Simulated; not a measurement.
# BNH (sextet): correlated methods under varied settings

What do other methods and options give for BNH (sextet) at this geometry, and how long do they take?

Program: an electronic-structure code, Gaussian basis. Level of theory: the settings change from run to run. These are calculated values, not measurements.

18 further runs of the same task are left out: 9 that didn't finish, 9 set aside as unsound or not needed.

### 1 The geometry

The geometry is a PBE0/def2-TZVP stationary point (not a proven minimum) of the parent state, kept for this charge and spin.

3 atoms, charge 0, spin multiplicity 6.

Atoms are counted from 1 here; the program's logs count them from 0.

Bond lengths: B1–N2 1.503 Å, B1–H3 1.206 Å. Angles: N2–B1–H3 117.0°.

### 2 MP2 on UHF/6-31G

Input file in.yaml:

```yaml
crystal:
  periodic: [false, false, false]
  atoms:
    - {symbol: B, position_ang: [0.000000, -0.185227, 0.772970]}
    - {symbol: N, position_ang: [0.000000, 0.087426, -0.705019]}
    - {symbol: H, position_ang: [0.000000, 0.771807, 1.506451]}
basis:
  gaussian: {orbitals: 6-31G}
magnetization: {spin_polarized: true, initial_magnetization: 5}
correlation: {method: mp2, electrons: outside_noble_gas}
```

The run is started by

```sh
$ dft run in.yaml --threads 1 --pin off --events-out ev --progress --plain --max-ram 2393MiB
```

Standard output:

```text
Functional definition: HF
  name "HF"
  cite "Fock, Z. Phys. 61, 126 (1930) doi:10.1007/BF01340294"
  parent pbe
  exchange = exact_x
  correlation = 0
290 factors; integrals over basis functions are off by at most 2.7e-4 eV
mean field evaluation 1: about -2158.8612 eV, gradient 1.2e1 eV
mean field evaluation 2: about -2158.8679 eV, gradient 1.2e1 eV
mean field evaluation 4: about -2160.1760 eV, gradient 1.8e0 eV
mean field evaluation 8: about -2160.2921 eV, gradient 1.3e-1 eV
mean field -2160.29266940 eV, -79.3892913016 hartree, gradient 3.5e-6 eV, S^2 8.756638; 0 other end points of the search recorded, 0 dependent functions left out
2 core orbitals not correlated: weight in the atoms' cores, before any rotation towards them, 1.000 or more for the frozen orbitals, at most 0.000 for the correlated occupied ones
reference -2160.29266940 eV, -79.3892913016 hartree; 7, 2 occupied and 11, 16 virtual orbitals, 290 factors
second order -1.61321035 eV of doubles, -0.00000000 eV of singles
Total energy: -2161.90587975 eV, -79.4485756885 hartree
```

It took 0.12 s on 1 thread of Arm Neoverse V1, shared host.

From the report: ⟨S²⟩ of the determinant 8.757 (pure sextet: 8.75).

### 3 BCCD(T) on UHF/6-31++G**

in.yaml, as its differences from that of step 2:

```diff
@@ -7,4 +7,4 @@
 basis:
-  gaussian: {orbitals: 6-31G}
+  gaussian: {orbitals: "6-31++G**"}
 magnetization: {spin_polarized: true, initial_magnetization: 5}
-correlation: {method: mp2, electrons: outside_noble_gas}
+correlation: {method: bccd_t, electrons: all, diis_vectors: 4}
```

Same command.

Standard output, shortened:

```text
Functional definition: HF
  name "HF"
  cite "Fock, Z. Phys. 61, 126 (1930) doi:10.1007/BF01340294"
  parent pbe
[...]
397 factors; integrals over basis functions are off by at most 1.3e-3 eV
[...]
mean field -2160.88513395 eV, -79.4110639721 hartree, gradient 6.0e-6 eV, S^2 8.757682; 1 other end points of the search recorded, 0 dependent functions left out
determinant -2160.88513395 eV, -79.4110639721 hartree, with singles and doubles -2165.32336742 eV, -79.5741660438 hartree
determinant -2157.82251938 eV, -79.2985149626 hartree, with singles and doubles -2162.06136996 eV, -79.4542898481 hartree
reference -2160.88513395 eV, -79.4110639721 hartree; 9, 4 occupied and 35, 40 virtual orbitals, 397 factors
second order -3.65579419 eV of doubles, -0.00000000 eV of singles
cycle   1  -4.47366655 eV  change   -3.5e-1 eV  update   2.6e-2
[...]
cycle  12  -4.49563186 eV  change    4.1e-8 eV  update   7.7e-6
perturbative correction -0.10806287 eV, -0.0039712373 hartree
Total energy: -2165.48882868 eV, -79.5802466329 hartree
```

Wall time 1.8 s (1 thread of Arm Neoverse V1, shared host).

From the report: ⟨S²⟩ of the determinant 8.758 (pure sextet: 8.75); correlation -4.6037 eV; largest double amplitude 0.05.

### 4 MRCISD+Q(relaxed)(7,6)/6-31G

Input file in.yaml:

```yaml
crystal:
  periodic: [false, false, false]
  atoms:
    - {symbol: B, position_ang: [0.000000, -0.185227, 0.772970]}
    - {symbol: N, position_ang: [0.000000, 0.087426, -0.705019]}
    - {symbol: H, position_ang: [0.000000, 0.771807, 1.506451]}
basis:
  gaussian: {orbitals: 6-31G}
magnetization: {spin_polarized: false, initial_magnetization: 5}
correlation: {method: fic_mrcisd_q_relaxed, electrons: outside_noble_gas, active_space: {window: {electrons: 7, orbitals: 6}}}
```

The command is unchanged.

Standard output, shortened:

```text
Functional definition: HF
  name "HF"
  cite "Fock, Z. Phys. 61, 126 (1930) doi:10.1007/BF01340294"
  parent pbe
[...]
290 factors; integrals over basis functions are off by at most 2.7e-4 eV
[...]
mean field -2160.19396367 eV, -79.3856639328 hartree, gradient 2.1e-6 eV, S^2 8.750000; 0 other end points of the search recorded, 0 dependent functions left out
reference -2160.19396367 eV, -79.3856639328 hartree; 9, 4 occupied and 11, 16 virtual orbitals, 290 factors
state -2160.19396367 eV, -79.3856639328 hartree
contracted CI cycle   1: correlation 0.00000000 eV, 0.0000000000 hartree, residual 1.12e1 eV
contracted CI cycle   2: correlation -2.07014849 eV, -0.0760765538 hartree, residual 2.18e0 eV
contracted CI cycle   3: correlation -2.18188507 eV, -0.0801827974 hartree, residual 1.07e0 eV
contracted CI cycle   4: correlation -2.20939750 eV, -0.0811938606 hartree, residual 4.07e-1 eV
contracted CI cycle   5: correlation -2.21532208 eV, -0.0814115848 hartree, residual 2.18e-1 eV
contracted CI cycle   6: correlation -2.21672901 eV, -0.0814632884 hartree, residual 1.29e-1 eV
contracted CI cycle   7: correlation -2.21715887 eV, -0.0814790858 hartree, residual 4.79e-2 eV
contracted CI cycle   8: correlation -2.21721885 eV, -0.0814812897 hartree, residual 1.74e-2 eV
contracted CI cycle   9: correlation -2.21722899 eV, -0.0814816623 hartree, residual 7.31e-3 eV
contracted CI cycle  10: correlation -2.21723044 eV, -0.0814817158 hartree, residual 2.87e-3 eV
contracted CI cycle  11: correlation -2.21723064 eV, -0.0814817232 hartree, residual 8.95e-4 eV
state -2160.19396367 eV, -79.3856639328 hartree; corrected -2162.52313666 eV, -79.4712594616 hartree
WARN: 1 active orbitals are nearly empty or full. The corrections depend on them more than the energy does, and are more stable in an active space without them
Total energy: -2162.52313666 eV, -79.4712594616 hartree
```

Wall time 0.72 s (1 thread of Arm Neoverse V1, shared host).

From the report: 4 determinants; active occupations 2.00, 1.00, 1.00, 1.00, 1.00, 1.00. The report marks this result as in doubt.

### 5 CCSDT(Q) on UHF/6-31G

Input file in.yaml:

```yaml
crystal:
  periodic: [false, false, false]
  atoms:
    - {symbol: B, position_ang: [0.000000, -0.185227, 0.772970]}
    - {symbol: N, position_ang: [0.000000, 0.087426, -0.705019]}
    - {symbol: H, position_ang: [0.000000, 0.771807, 1.506451]}
basis:
  gaussian: {orbitals: 6-31G}
magnetization: {spin_polarized: true, initial_magnetization: 5}
correlation: {method: ccsdt_q, electrons: outside_noble_gas}
accuracy: high
scf: {lower_state_search: full}
output: {forces: true}
```

Launched as before.

Standard output, shortened:

```text
Functional definition: HF
  name "HF"
  cite "Fock, Z. Phys. 61, 126 (1930) doi:10.1007/BF01340294"
  parent pbe
[...]
480 factors; integrals over basis functions are off by at most 3.5e-9 eV
[...]
mean field -2160.29281155 eV, -79.3892965255 hartree, gradient 3.7e-8 eV, S^2 8.756638; 4 other end points of the search recorded, 0 dependent functions left out
2 core orbitals not correlated: weight in the atoms' cores, before any rotation towards them, 1.000 or more for the frozen orbitals, at most 0.000 for the correlated occupied ones
reference -2160.29281155 eV, -79.3892965255 hartree; 7, 2 occupied and 11, 16 virtual orbitals, 480 factors
second order -1.61321695 eV of doubles, -0.00000000 eV of singles
cycle   1  -1.96224044 eV  change   -3.5e-1 eV  update   5.3e-2
[...]
cycle  27  -2.25893752 eV  change   3.8e-10 eV  update  8.3e-10
perturbative correction -0.00136216 eV, -0.0000500585 hartree
[...]
Total energy: -2162.55311124 eV, -79.4723610068 hartree
Atom 0 at     0.000000    -0.185227     0.772970 Å, force     0.000000    -2.918964     7.176203 eV/Å
Atom 1 at     0.000000     0.087426    -0.705019 Å, force    -0.000000     1.970377    -6.796572 eV/Å
Atom 2 at     0.000000     0.771807     1.506451 Å, force    -0.000000     0.948586    -0.379631 eV/Å
Dipole moment:    -0.000000     0.226257    -0.570792 e Å
```

Wall time 10 s (1 thread of Arm Neoverse V1, shared host).

From the report: ⟨S²⟩ of the determinant 8.757 (pure sextet: 8.75); correlation -2.2603 eV; T1 0.034; largest double amplitude 0.05.

### 6 CCSDT on UHF/def2-mTZVP

Input file in.yaml:

```yaml
crystal:
  periodic: [false, false, false]
  atoms:
    - {symbol: B, position_ang: [0.000000, -0.185227, 0.772970]}
    - {symbol: N, position_ang: [0.000000, 0.087426, -0.705019]}
    - {symbol: H, position_ang: [0.000000, 0.771807, 1.506451]}
basis:
  gaussian: {orbitals: def2-mTZVP}
magnetization: {spin_polarized: true, initial_magnetization: 5}
correlation: {method: ccsdt, electrons: valence}
output: {forces: true}
```

Launched as before.

Standard output, shortened:

```text
Functional definition: HF
  name "HF"
  cite "Fock, Z. Phys. 61, 126 (1930) doi:10.1007/BF01340294"
  parent pbe
[...]
662 factors; integrals over basis functions are off by at most 1.6e-7 eV
[...]
mean field -2161.46408068 eV, -79.4323398722 hartree, gradient 7.5e-6 eV, S^2 8.757815; 1 other end points of the search recorded, 0 dependent functions left out
determinant -2161.46408068 eV, -79.4323398722 hartree, with singles and doubles -2165.64177445 eV, -79.5858672862 hartree
determinant -2158.15169602 eV, -79.3106119810 hartree, with singles and doubles -2162.95908680 eV, -79.4872803335 hartree
determinant -2161.46408068 eV, -79.4323398722 hartree, with singles and doubles -2165.71344478 eV, -79.5885011224 hartree
2 core orbitals not correlated: weight in the atoms' cores, before any rotation towards them, 1.000 or more for the frozen orbitals, at most 0.000 for the correlated occupied ones
reference -2161.46408068 eV, -79.4323398722 hartree; 7, 2 occupied and 32, 37 virtual orbitals, 662 factors
second order -3.41060914 eV of doubles, -0.00000000 eV of singles
cycle   1  -3.94522113 eV  change   -5.3e-1 eV  update   6.3e-2
[...]
cycle  18  -4.38093855 eV  change    7.8e-7 eV  update   4.5e-7
[...]
Total energy: -2165.84501923 eV, -79.5933363942 hartree
Atom 0 at     0.000000    -0.185227     0.772970 Å, force    -0.000000    -2.639399     6.422998 eV/Å
Atom 1 at     0.000000     0.087426    -0.705019 Å, force     0.000000     1.829462    -5.899019 eV/Å
Atom 2 at     0.000000     0.771807     1.506451 Å, force    -0.000000     0.809937    -0.523979 eV/Å
Dipole moment:     0.000000     0.265891    -0.533955 e Å
```

Wall time 73 s (1 thread of Arm Neoverse V1, shared host); peak memory 0.71 GiB.

From the report: ⟨S²⟩ of the determinant 8.758 (pure sextet: 8.75); correlation -4.3809 eV; T1 0.049; largest double amplitude 0.05.

### 7 The runs in one table

Where basis and cores are those of an earlier FCI/6-31G run (-2162.5509 eV), and the state is the same kind, the miss against it is given. † marks a result that the program doubts.

```
                         level         correlated  functions  energy (eV)  from FCI (meV)    time
              MP2 on UHF/6-31G  outside noble gas         20   -2161.9059           645.0  0.12 s
      BCCD(T) on UHF/6-31++G**                all         44   -2165.4888                   1.8 s
MRCISD+Q(relaxed)(7,6)/6-31G †  outside noble gas         20   -2162.5231            27.7  0.72 s
         CCSDT(Q) on UHF/6-31G  outside noble gas         20   -2162.5531            -2.2    10 s
       CCSDT on UHF/def2-mTZVP            valence         41   -2165.8450                    73 s
```

### 8 Results

| quantity | value |
| --- | --- |
| runs | 5 |
| quickest | MP2 on UHF/6-31G, 0.12 s |
| slowest | CCSDT on UHF/def2-mTZVP, 73 s |

In words: Total energies in different bases, with other cores or another treatment of relativity can't be set against each other. CCSDT on UHF/def2-mTZVP took 609 times as long as MP2 on UHF/6-31G; the jobs differ in more than the method. Among the correlated runs with a miss given, it spans -2 to +645 meV.
